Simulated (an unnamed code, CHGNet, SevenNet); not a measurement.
**Rock-salt SrTe: properties by level of theory**

Reference values: lattice constant a 6.659 Å (measured, temperature not stated, no zero-point or thermal correction, sources range from 6.640 to 6.659; as tabulated in Roshan et al. (2021), arXiv:2110.13857).

```tsv
level (code)	equilibrium lattice constant a (Å)	enthalpy of formation (eV/atom)
CHGNet 0.3.0 (CHGNet)	6.704	-1.920
SevenNet-0 (SevenNet)	6.728	-1.757
PBE-D4 (unnamed code)	(withheld)	(withheld)
```

Q: Some entries are withheld; supply them.

A: 
- PBE-D4 (unnamed code), equilibrium lattice constant a (Å): 6.627
- PBE-D4 (unnamed code), enthalpy of formation (eV/atom): -1.743

Machine-learned potentials (CHGNet 0.3.0, SevenNet-0) are trained on DFT data, which may include these solids.

Caveats: the energies of CHGNet 0.3.0 hold corrections fitted to measured formation enthalpies (CHGNet 0.3.0). The unnamed code's density-functional and Hartree–Fock values are scalar-relativistic unless marked +SOC, with PAW data made under PBE. The PBE-D4 runs warned that an interatomic distance lies near a switch in the dispersion term, which can shift the relaxed cell.

The computed numbers hold no vibrational or temperature effects.
